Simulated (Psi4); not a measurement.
# PBE/def2-SVPD run of C2H4O (SMILES C1CO1)

Aim: the vertical electron affinity of C2H4O at PBE/def2-SVPD, from 2 runs. 

The results are computed with Psi4 1.11.

2 further runs of the same task are left out: 2 set aside as unsound or not needed.

**What was measured.**

NIST CCCBDB quotes, for the gas: dipole moment 1.89 D.

How close the calculation comes is told below.

## (1) The structure to begin with

C2H4O has 7 atoms, charge 0, and is taken as a singlet. As SMILES, `C1CO1`. The coordinates come from a PBE0-D4/def2-TZVP relaxation.

Bond lengths: C1–C2 1.458 Å, C1–O3 1.416 Å, C2–O3 1.416 Å, C1–H4 1.087 Å, C1–H5 1.087 Å, C2–H6 1.087 Å, C2–H7 1.087 Å. Some angles: C1–C2–O3 59.0°, C2–C1–O3 59.0°, C1–O3–C2 62.0°, C1–C2–H6 119.5°, C1–C2–H7 119.5°, O3–C2–H6 115.3°, O3–C2–H7 115.3°, C2–C1–H4 119.5°, C2–C1–H5 119.5°, O3–C1–H4 115.3°.

## (2) Energy and forces at PBE/def2-SVPD

job.dat

```
memory 1.6 GB

molecule m {
  C     -1.14233944    -0.51570626    -0.57390982
  C      1.22832198     0.31029303     0.56124866
  O     -0.64231791     2.07983257    -0.16308336
  H     -1.17011842    -1.10492287    -2.54149267
  H     -2.60479849    -1.32866644     0.61775147
  H      1.50611172     0.10355699     2.58609020
  H      2.94079180     0.32730056    -0.57315393
  units bohr
  symmetry c1
  no_reorient
  no_com
}

set puream true
set e_convergence 1e-09
set d_convergence 1e-08
set scf_type pk
set dft_radial_points 99
set dft_spherical_points 590

E, wfn = gradient('pbe/def2-SVPD', return_wfn=True)
```

The run is started by

```bash
$ psi4 -i job.dat -o job.out -n 1
```

job.out:

```text
[...]
  Running in c1 symmetry.
[...]
  Nuclear repulsion =   75.707398170660454
[...]
  Multiplicity = 1
[...]
  Nalpha       = 12
  Nbeta        = 12
[...]
    Number of basis functions: 95
[...]
   @RKS iter   1:  -153.25333656055491    1.31226e-02   7.15325e-03 ADIIS/DIIS
[...]
   @RKS iter  11:  -153.50111550933195   -1.47793e-12   3.69613e-09 DIIS
[...]
    Orbital Energies [Eh]
    ---------------------
    Doubly Occupied:
       1A    -18.783903     2A     -9.951426     3A     -9.951277
       4A     -0.997094     5A     -0.604264     6A     -0.572490
       7A     -0.467319     8A     -0.441017     9A     -0.365867
      10A     -0.342446    11A     -0.284577    12A     -0.231994
[...]
  @RKS Final Energy:  -153.50111550933195
   => Energetics <=
    Nuclear Repulsion Energy =             75.7073981706604542
    One-Electron Energy =                -357.6426526178398149
    Two-Electron Energy =                 149.1281978399195509
    DFT Exchange-Correlation Energy =     -20.6940589020721220
    Empirical Dispersion Energy =           0.0000000000000000
    VV10 Nonlocal Energy =                  0.0000000000000000
    Total Energy =                       -153.5011155093319530
[...]
 Multipole Moments:
 ------------------------------------------------------------------------------------
     Multipole            Electronic (a.u.)      Nuclear  (a.u.)        Total (a.u.)
 ------------------------------------------------------------------------------------
 L = 1.  Multiply by 2.5417464519 to convert [e a0] to [Debye]
 Dipole X            :          4.1604237           -3.9506614            0.2097623
 Dipole Y            :        -14.0715197           13.4034494           -0.6680703
 Dipole Z            :          1.3394053           -1.2914388            0.0479665
 Magnitude           :                                                    0.7018682
[...]
  -Total Gradient:
     Atom            X                  Y                   Z
    ------   -----------------  -----------------  -----------------
       1        0.002516223858     0.004490056273     0.001424203516
       2       -0.004586057781     0.002042525552    -0.001939469317
       3        0.004924869754    -0.015651777403     0.001120472845
       4        0.000343211196     0.003402739263     0.010770902909
       5        0.008100867340     0.004598197293    -0.006335634886
       6       -0.001765079167     0.001157405041    -0.011054414447
       7       -0.009531362110    -0.000047655835     0.006014536977
[...]
```

It took 50 s on 1 thread of Intel Xeon Platinum 8259CL at 2.50GHz (Skylake/Cascade Lake), shared host; peak memory 0.74 GiB.

## (3) The doublet anion: a single-point energy at UPBE/def2-SVPD

calc.py

```python
import psi4

psi4.set_memory('1600 MB')
psi4.set_num_threads(1)
psi4.core.set_output_file('output.dat', False)

geom = psi4.geometry("""
-1 2
C     -1.14233944    -0.51570626    -0.57390982
C      1.22832198     0.31029303     0.56124866
O     -0.64231791     2.07983257    -0.16308336
H     -1.17011842    -1.10492287    -2.54149267
H     -2.60479849    -1.32866644     0.61775147
H      1.50611172     0.10355699     2.58609020
H      2.94079180     0.32730056    -0.57315393
units au
symmetry c1
no_reorient
no_com
""")

options = {'basis': 'def2-SVPD', 'reference': 'uks', 'puream': True, 'e_convergence': 1e-09, 'd_convergence': 1e-08, 'scf_type': 'pk', 'dft_radial_points': 99, 'dft_spherical_points': 590, 'maxiter': 100}
psi4.set_options(options)

E, wfn = psi4.energy('pbe', molecule=geom, return_wfn=True)
psi4.oeprop(wfn, 'MULLIKEN_CHARGES', 'QUADRUPOLE', 'MAYER_INDICES')
print('E =', round(E, 9))
for k, v in sorted(psi4.core.scalar_variables().items()):
    print(f'{k:45s} {v:18.10f}')
```

The run is started by

```bash
$ python calc.py
```

output.dat, cut to the lines that bear on the results:

```text
[...]
  Running in c1 symmetry.
[...]
  Nuclear repulsion =   75.707398170660454
[...]
  Multiplicity = 2
[...]
  Nalpha       = 13
  Nbeta        = 12
[...]
    Number of basis functions: 95
[...]
   @UKS iter   1:  -152.77361342299625    4.92846e-01   1.03883e-02 DIIS/ADIIS
[...]
   @UKS iter  14:  -153.42978055722568   -1.13687e-12   5.36927e-09 DIIS
[...]
   @S^2 Observed:                7.503156205E-01
[...]
  @UKS Final Energy:  -153.42978055722568
   => Energetics <=
    Nuclear Repulsion Energy =             75.7073981706604542
    One-Electron Energy =                -361.8282162780182603
    Two-Electron Energy =                 153.5141496219859505
    DFT Exchange-Correlation Energy =     -20.8231120718538101
    Empirical Dispersion Energy =           0.0000000000000000
    VV10 Nonlocal Energy =                  0.0000000000000000
    Total Energy =                       -153.4297805572256834
[...]
 Multipole Moments:
 ------------------------------------------------------------------------------------
     Multipole            Electronic (a.u.)      Nuclear  (a.u.)        Total (a.u.)
 ------------------------------------------------------------------------------------
 L = 1.  Multiply by 2.5417464519 to convert [e a0] to [Debye]
 Dipole X            :          3.8278269           -3.9506614           -0.1228345
 Dipole Y            :        -13.0459234           13.4034494            0.3575260
 Dipole Z            :          1.2794510           -1.2914388           -0.0119878
 Magnitude           :                                                    0.3782286
 L = 2.  Multiply by 1.3450342976 to convert [e a0^2] to [Debye ang]
 Quadrupole XX       :        -65.1975376           39.2536453          -25.9438923
 Quadrupole XY       :         -1.0757699            1.0064886           -0.0692814
[...]
  Mulliken Charges: (a.u.)
   Center  Symbol    Alpha    Beta     Spin     Total
       1     C     4.43818  2.69945  1.73872 -1.13763
       2     C     4.43784  2.69954  1.73830 -1.13739
       3     O     3.74796  4.31089 -0.56294 -0.05885
       4     H     0.09396  0.57264 -0.47868  0.33340
       5     H     0.09397  0.57249 -0.47852  0.33354
       6     H     0.09397  0.57249 -0.47852  0.33353
       7     H     0.09412  0.57249 -0.47837  0.33338
   Total alpha = 13.00000, Total beta = 12.00000, Total charge = -1.00000
  Mayer Bond Indices:
[...]
```

On the terminal:

```text
E = -153.429780557
CURRENT ENERGY                                   -153.4297805572
CURRENT REFERENCE ENERGY                         -153.4297805572
DD SOLVATION ENERGY                                 0.0000000000
DFT FUNCTIONAL TOTAL ENERGY                      -153.4297805572
DFT TOTAL ENERGY                                 -153.4297805572
DFT VV10 ENERGY                                     0.0000000000
DFT XC ENERGY                                     -20.8231120719
GRID ELECTRONS ALPHA                               13.0000005674
GRID ELECTRONS BETA                                12.0000000564
GRID ELECTRONS TOTAL                               25.0000006238
NUCLEAR REPULSION ENERGY                           75.7073981707
ONE-ELECTRON ENERGY                              -361.8282162780
PCM POLARIZATION ENERGY                             0.0000000000
PE ENERGY                                           0.0000000000
SCF ITERATION ENERGY                             -153.4297805572
SCF ITERATIONS                                     14.0000000000
SCF TOTAL ENERGY                                 -153.4297805572
TWO-ELECTRON ENERGY                               153.5141496220
XC GRID RADIAL POINTS                              99.0000000000
XC GRID SPHERICAL POINTS                          590.0000000000
XC GRID TOTAL POINTS                           391208.0000000000
```

It took 70 s on 1 thread of Intel Xeon Platinum 8259CL at 2.50GHz (Skylake/Cascade Lake), shared host; peak memory 0.74 GiB.

## (4) Results

Level: PBE/def2-SVPD.

```
                                         quantity          value
                      singlet C2H4O: total energy  -153.50112 Eh
                     singlet C2H4O: dipole moment         1.78 D
                       singlet C2H4O: HOMO energy       -6.31 eV
                       singlet C2H4O: LUMO energy        0.31 eV
                     singlet C2H4O: HOMO–LUMO gap        6.63 eV
          singlet C2H4O: largest force on an atom     0.846 eV/Å
                      doublet anion: total energy  -153.42978 Eh
doublet anion: HOMO energy (highest over α and β)        3.60 eV
 doublet anion: LUMO energy (lowest over α and β)        4.11 eV
                              doublet anion: ⟨S²⟩          0.750
vertical electron affinity (to the doublet anion)      -1.941 eV
```

The anion lies 1.94 eV (187 kJ/mol) above the neutral: the electron isn't bound at this level, and such a value depends on the basis. The largest force (singlet C2H4O) is 0.85 eV/Å: the shape isn't a stationary point for this species at this level. At PBE/def2-SVPD: The measured dipole moment is 1.89 D (NIST CCCBDB); the computed value is 0.11 D (6 %) too low. The HOMO (doublet anion) lies at positive energy, 3.60 eV, as semi-local functionals often give for anions; only total energies tell whether the electron is bound.
